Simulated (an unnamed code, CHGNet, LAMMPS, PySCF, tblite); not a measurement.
**Rock-salt LiF, equilibrium lattice constant a**

Reference value: 3.972 Å (measured, static lattice: zero-point anharmonic expansion removed, our sources range from 3.964 to 3.974; as tabulated in Mejia-Rodriguez and Trickey (2018), arXiv:1807.09216).

```json
[
 {"level (code)": "EIM (LAMMPS)", "value (Å)": "4.018", "error (%)": "+1.16"},
 {"level (code)": "GFN2-xTB (tblite)", "value (Å)": "5.070", "error (%)": "+28"},
 {"level (code)": "CHGNet 0.3.0", "value (Å)": "4.091", "error (%)": "+3.00"},
 {"level (code)": "PBE (unnamed code)", "value (Å)": "4.068", "error (%)": "+2.42"},
 {"level (code)": "PBE-D3(BJ) (unnamed code)", "value (Å)": "4.000", "error (%)": "+0.70"},
 {"level (code)": "Hartree–Fock (unnamed code)", "value (Å)": "3.994", "error (%)": "+0.55"},
 {"level (code)": "MP2 (PySCF)", "value (Å)": "4.033 ± 0.02", "error (%)": "+1.54"}
]
```

Leaving aside EIM (such potentials are often fitted to it): Closest of the ranked levels: Hartree–Fock (+0.55 %). Among them GFN2-xTB (+28 %) misses by most. Within 1 %: PBE-D3(BJ), Hartree–Fock. All 6 levels lie above the reference.

A ± on a computed value is a rough bar: the spread of its extrapolation, a floor set from checks against published values, or a statistical error. GFN2-xTB: the cell moved over 20 % in volume from its start. GFN2-xTB: the method was fitted mainly to molecules. GFN2-xTB: the run uses a supercell at the zone centre in place of a k mesh. Cutoffs and k meshes differ between the levels. The unnamed code's density-functional and Hartree–Fock values are scalar-relativistic unless marked +SOC, with PAW data made under PBE.

Empirical potentials (EIM) are fitted to chosen data: where that held the value shown, agreement is built in, and what lay outside the fit can be far off. Machine-learned potentials (CHGNet 0.3.0) are trained on DFT data: a solid inside that data is no test of them.

Differences are worked out from the printed values.

The unnamed code is an electronic-structure program.
